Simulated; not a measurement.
A calculation on 2H WS2 returned lattice constant a 3.211 Å, lattice parameter c 16.442 Å, equilibrium volume per atom 24.50 Å³/atom.

For reference: lattice constant a 3.153 Å (measured, 300 K, no zero-point or thermal correction; as tabulated in arXiv:1605.07067); lattice parameter c 12.323 Å (measured, 300 K, no zero-point or thermal correction; as tabulated in arXiv:1605.07067).

Q: Which level of theory produced these numbers?
(A) r²SCAN+SOC
(B) PBE
(C) RPBE

A: C, RPBE

The others give: PBE 3.188 Å, 14.888 Å, 21.93 Å³/atom; r²SCAN+SOC 3.181 Å, 13.071 Å, 19.09 Å³/atom.

Unless a cell is named, each level is at its own relaxed cell (PBE 21.84, r²SCAN+SOC 19.09, RPBE 24.46 Å³/atom).

The crystal itself was run without spin with PBE and RPBE; a magnetic state was not tried in these runs.

Caveats: for a layered or molecular solid the relaxed cell lies over 5 % above the published volume, where the minimum can be shallow (PBE, r²SCAN+SOC, RPBE); the cell comes from a level without a dispersion term, which matters for the spacing of layers, chains or molecules (PBE, r²SCAN+SOC, RPBE). The program's density-functional and Hartree–Fock values are scalar-relativistic unless marked +SOC, with PAW data made under PBE.
